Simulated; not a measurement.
# BHO (singlet): from Hartree-Fock to the top rungs at distance B1–O2 = 1.677 Å, cc-pVDZ, part 2 of 2

Gaussian basis; cc-pVDZ, core rule «outside noble gas», up to 2 orbitals frozen.

## Step 9: CASSCF and MRCISD+Q, 2 electrons in 2 orbitals

The input, in.yaml:

```yaml
crystal:
  periodic: [false, false, false]
  atoms:
    - {symbol: B, position_ang: [0.000000, 0.000000, 0.168098]}
    - {symbol: O, position_ang: [0.000000, 0.000000, -1.508902]}
    - {symbol: H, position_ang: [0.000000, 0.000000, 1.340805]}
basis:
  gaussian: {orbitals: cc-pVDZ}
correlation: {method: fic_mrcisd_q, electrons: outside_noble_gas, active_space: {window: {electrons: 2, orbitals: 2}}}
```

Launch:

```console
dft run in.yaml --threads 1 --pin off --events-out ev --progress --plain --max-ram 2393MiB
```

What it wrote (excerpt; [...] marks lines left out):

```text
Functional definition: HF
  name "HF"
  cite "Fock, Z. Phys. 61, 126 (1930) doi:10.1007/BF01340294"
  parent pbe
[...]
304 factors; integrals over basis functions are off by at most 7.2e-4 eV
[...]
mean field -2720.64843656 eV, -99.9819859217 hartree, gradient 2.3e-6 eV, S^2 0.000000; 0 other end points of the search recorded, 0 dependent functions left out; unrestricted orbitals would lower it
reference -2720.64843656 eV, -99.9819859217 hartree; 7, 7 occupied and 26, 26 virtual orbitals, 304 factors
state -2721.59727275 eV, -100.0168550085 hartree
contracted CI cycle   1: correlation 0.00000000 eV, 0.0000000000 hartree, residual 2.58e1 eV
contracted CI cycle   2: correlation -6.31071739 eV, -0.2319145867 hartree, residual 6.05e0 eV
contracted CI cycle   3: correlation -6.85422415 eV, -0.2518880916 hartree, residual 2.10e0 eV
contracted CI cycle   4: correlation -6.93454494 eV, -0.2548398261 hartree, residual 8.89e-1 eV
contracted CI cycle   5: correlation -6.95185825 eV, -0.2554760787 hartree, residual 4.23e-1 eV
contracted CI cycle   6: correlation -6.95492731 eV, -0.2555888643 hartree, residual 1.56e-1 eV
contracted CI cycle   7: correlation -6.95533934 eV, -0.2556040061 hartree, residual 5.48e-2 eV
contracted CI cycle   8: correlation -6.95539530 eV, -0.2556060628 hartree, residual 2.04e-2 eV
contracted CI cycle   9: correlation -6.95540275 eV, -0.2556063367 hartree, residual 8.50e-3 eV
contracted CI cycle  10: correlation -6.95540405 eV, -0.2556063845 hartree, residual 3.59e-3 eV
contracted CI cycle  11: correlation -6.95540430 eV, -0.2556063935 hartree, residual 1.50e-3 eV
contracted CI cycle  12: correlation -6.95540434 eV, -0.2556063950 hartree, residual 6.29e-4 eV
contracted CI cycle  13: correlation -6.95540435 eV, -0.2556063953 hartree, residual 2.54e-4 eV
state -2721.59727275 eV, -100.0168550085 hartree; corrected -2729.44801705 eV, -100.3053645402 hartree
Total energy: -2729.44801705 eV, -100.3053645402 hartree
```

It took 1.2 s on 1 thread of Intel Xeon Platinum 8259CL at 2.50GHz, shared host.

From the report: 4 determinants; active occupations 1.88, 0.12.

## Step 10: CASSCF and NEVPT2, 2 electrons in 2 orbitals

Edit in.yaml of step 9 so:

```diff
@@ -8,2 +8,2 @@
   gaussian: {orbitals: cc-pVDZ}
-correlation: {method: fic_mrcisd_q, electrons: outside_noble_gas, active_space: {window: {electrons: 2, orbitals: 2}}}
+correlation: {method: sc_nevpt2, electrons: outside_noble_gas, active_space: {window: {electrons: 2, orbitals: 2}}}
```

The command is unchanged.

What it wrote:

```text
Functional definition: HF
  name "HF"
  cite "Fock, Z. Phys. 61, 126 (1930) doi:10.1007/BF01340294"
  parent pbe
  exchange = exact_x
  correlation = 0
304 factors; integrals over basis functions are off by at most 7.2e-4 eV
mean field evaluation 1: about -2713.7491 eV, gradient 5.0e1 eV
mean field evaluation 2: about -2713.7494 eV, gradient 5.0e1 eV
mean field evaluation 4: about -2720.5212 eV, gradient 4.2e0 eV
mean field evaluation 8: about -2720.6457 eV, gradient 3.8e-1 eV
mean field -2720.64843656 eV, -99.9819859217 hartree, gradient 2.3e-6 eV, S^2 0.000000; 0 other end points of the search recorded, 0 dependent functions left out; unrestricted orbitals would lower it
reference -2720.64843656 eV, -99.9819859217 hartree; 7, 7 occupied and 26, 26 virtual orbitals, 304 factors
state -2721.59727275 eV, -100.0168550085 hartree
state -2721.59727275 eV, -100.0168550085 hartree; corrected -2728.80137296 eV, -100.2816008085 hartree
Total energy: -2728.80137296 eV, -100.2816008085 hartree
```

It took 0.9 s on 1 thread of Intel Xeon Platinum 8259CL at 2.50GHz, shared host.

From the report: 4 determinants; active occupations 1.88, 0.12.

## Step 11: CASSCF and MRCISD+Q, 10 electrons in 9 orbitals

Edit in.yaml of step 10 so:

```diff
@@ -8,2 +8,2 @@
   gaussian: {orbitals: cc-pVDZ}
-correlation: {method: sc_nevpt2, electrons: outside_noble_gas, active_space: {window: {electrons: 2, orbitals: 2}}}
+correlation: {method: fic_mrcisd_q, electrons: outside_noble_gas, active_space: {window: {electrons: 10, orbitals: 9}, shells: [{species: B, l: s, shell: 2}, {species: B, l: p, shell: 2}, {species: H, l: s, shell: 1}, {species: O, l: s, shell: 2}, {species: O, l: p, shell: 2}]}}
```

Launched as before.

What it wrote (excerpt; [...] marks lines left out):

```text
Functional definition: HF
  name "HF"
  cite "Fock, Z. Phys. 61, 126 (1930) doi:10.1007/BF01340294"
  parent pbe
[...]
543 factors; integrals over basis functions are off by at most 1.9e-7 eV
[...]
mean field -2720.64846917 eV, -99.9819871202 hartree, gradient 2.3e-6 eV, S^2 0.000000; 0 other end points of the search recorded, 0 dependent functions left out; unrestricted orbitals would lower it
reference -2720.64846917 eV, -99.9819871202 hartree; 7, 7 occupied and 26, 26 virtual orbitals, 543 factors
state -2725.48801298 eV, -100.1598370749 hartree
contracted CI cycle   1: correlation 0.00000000 eV, 0.0000000000 hartree, residual 2.12e1 eV
contracted CI cycle   2: correlation -3.87451726 eV, -0.1423858830 hartree, residual 3.99e0 eV
contracted CI cycle   3: correlation -4.03120738 eV, -0.1481441389 hartree, residual 9.76e-1 eV
contracted CI cycle   4: correlation -4.04126885 eV, -0.1485138909 hartree, residual 3.10e-1 eV
contracted CI cycle   5: correlation -4.04214063 eV, -0.1485459281 hartree, residual 8.68e-2 eV
contracted CI cycle   6: correlation -4.04221224 eV, -0.1485485600 hartree, residual 2.22e-2 eV
contracted CI cycle   7: correlation -4.04221770 eV, -0.1485487605 hartree, residual 5.73e-3 eV
contracted CI cycle   8: correlation -4.04221807 eV, -0.1485487740 hartree, residual 1.43e-3 eV
state -2725.48801298 eV, -100.1598370749 hartree; corrected -2729.71877781 eV, -100.3153148148 hartree
Total energy: -2729.71877781 eV, -100.3153148148 hartree
Checks for a lower state left out: starts, orbital_swaps
```

Wall time 7.5 s (1 thread of Intel Xeon Platinum 8259CL at 2.50GHz, shared host); peak memory 0.34 GiB.

From the report: 4,076 determinants; active occupations 2.00, 1.98, 1.93, 1.92, 1.92, 0.08, 0.08, 0.07, 0.01.

## Step 12: CASSCF and NEVPT2, 10 electrons in 9 orbitals

The input, in.yaml:

```yaml
crystal:
  periodic: [false, false, false]
  atoms:
    - {symbol: B, position_ang: [0.000000, 0.000000, 0.168098]}
    - {symbol: O, position_ang: [0.000000, 0.000000, -1.508902]}
    - {symbol: H, position_ang: [0.000000, 0.000000, 1.340805]}
basis:
  gaussian: {orbitals: cc-pVDZ}
correlation: {method: sc_nevpt2, electrons: outside_noble_gas, active_space: {window: {electrons: 10, orbitals: 9}, shells: [{species: B, l: s, shell: 2}, {species: B, l: p, shell: 2}, {species: H, l: s, shell: 1}, {species: O, l: s, shell: 2}, {species: O, l: p, shell: 2}]}}
```

Launched as before.

What it wrote:

```text
Functional definition: HF
  name "HF"
  cite "Fock, Z. Phys. 61, 126 (1930) doi:10.1007/BF01340294"
  parent pbe
  exchange = exact_x
  correlation = 0
543 factors; integrals over basis functions are off by at most 1.9e-7 eV
mean field evaluation 1: about -2713.7491 eV, gradient 5.0e1 eV
mean field evaluation 2: about -2713.7495 eV, gradient 5.0e1 eV
mean field evaluation 4: about -2720.5212 eV, gradient 4.2e0 eV
mean field evaluation 8: about -2720.6457 eV, gradient 3.8e-1 eV
mean field -2720.64846917 eV, -99.9819871202 hartree, gradient 2.3e-6 eV, S^2 0.000000; 0 other end points of the search recorded, 0 dependent functions left out; unrestricted orbitals would lower it
reference -2720.64846917 eV, -99.9819871202 hartree; 7, 7 occupied and 26, 26 virtual orbitals, 543 factors
state -2725.48801298 eV, -100.1598370749 hartree
state -2725.48801298 eV, -100.1598370749 hartree; corrected -2728.89829738 eV, -100.2851627149 hartree
Total energy: -2728.89829738 eV, -100.2851627149 hartree
Checks for a lower state left out: starts, orbital_swaps
```

Wall time 7 s (1 thread of Intel Xeon Platinum 8259CL at 2.50GHz, shared host).

From the report: 4,076 determinants; active occupations 2.00, 1.98, 1.93, 1.92, 1.92, 0.08, 0.08, 0.07, 0.01.

## Step 13: Natural occupations

Natural occupations of the CASSCF valence state about the gap (report; correlated orbitals 1 to 9): 1.996, 1.982, 1.929, 1.920, 1.920, 0.082, 0.082, 0.074, 0.014. The count of effectively unpaired electrons, Σ n²(2 − n)², is 0.14; a single determinant of this spin has 0.

## Step 14: The ladder

No level here is safe as a reference; RCCSDT(Q) serves as a yardstick only. Rows without a time come out of other runs: HF, MP2 and CCSD of CCSD(T), CCSDT of CCSDT(Q), CASSCF and MRCISD of the multireference runs.

Differences are taken before rounding.

```tsv
method	energy from the lowest RHF (kcal/mol)	from RCCSDT(Q) (kcal/mol)	time
RHF	0.00	+212.74	
UHF	-9.42	+203.31	
RMP2	-192.64	+20.10	
UMP2	-152.36	+60.38	
CISD	-177.94	+34.80	0.93 s
RCCSD	-194.93	+17.81	
UCCSD	-195.07	+17.67	
RCCSD(T)	-208.69	+4.04	0.57 s
UCCSD(T)	-204.81	+7.93	4.1 s
BCCD(T)	-208.80	+3.94	0.6 s
RCCSDT	-209.54	+3.20	
UCCSDT	-209.68	+3.05	
RCCSDT(Q)	-212.74	0	3 s
UCCSDT(Q)	-214.17	-1.44	17 s
CASSCF pair	-21.88	+190.86	
NEVPT2 pair	-188.01	+24.73	0.9 s
MRCISD pair	-182.28	+30.46	
MRCISD+Q pair	-202.92	+9.82	1.2 s
CASSCF valence	-111.60	+101.14	
NEVPT2 valence	-190.25	+22.49	7 s
MRCISD valence	-204.82	+7.92	
MRCISD+Q valence	-209.17	+3.57	7.5 s
```

Among the levels timed on like hardware and quicker than the yardstick, those that no quicker one beats, quickest first: RCCSD(T) (0.57 s, +4.04 kcal/mol); BCCD(T) (0.6 s, +3.94 kcal/mol).


## Step 15: What came out

This closing draws on all 2 parts.

| quantity | value |
| --- | --- |
| RCCSDT(Q) below the RHF energy | -9.2252 eV |
| RMP2 from RCCSDT(Q) | +20.10 kcal/mol |
| UMP2 from RCCSDT(Q) | +60.38 kcal/mol |
| RCCSD from RCCSDT(Q) | +17.81 kcal/mol |
| RCCSD(T) from RCCSDT(Q) | +4.04 kcal/mol |
| UCCSD(T) from RCCSDT(Q) | +7.93 kcal/mol |
| UCCSDT(Q) from RCCSDT(Q) | -1.44 kcal/mol |
| NEVPT2 pair from RCCSDT(Q) | +24.73 kcal/mol |
| MRCISD+Q pair from RCCSDT(Q) | +9.82 kcal/mol |
| NEVPT2 valence from RCCSDT(Q) | +22.49 kcal/mol |
| T1 diagnostic | 0.071 |
| effectively unpaired electrons | 0.14 |

RCCSD(T) misses by +4.04 kcal/mol, 1.9 % of the correlation energy. CCSD(T) misses by +4.04 kcal/mol on the restricted determinant and by +7.93 kcal/mol on the unrestricted one; the two need not hold the same state or core. The occupations are near whole numbers, but T1 = 0.071 shows that the orbitals relax strongly. Warnings: restricted reference is unstable; spin contamination; large T1 diagnostic.
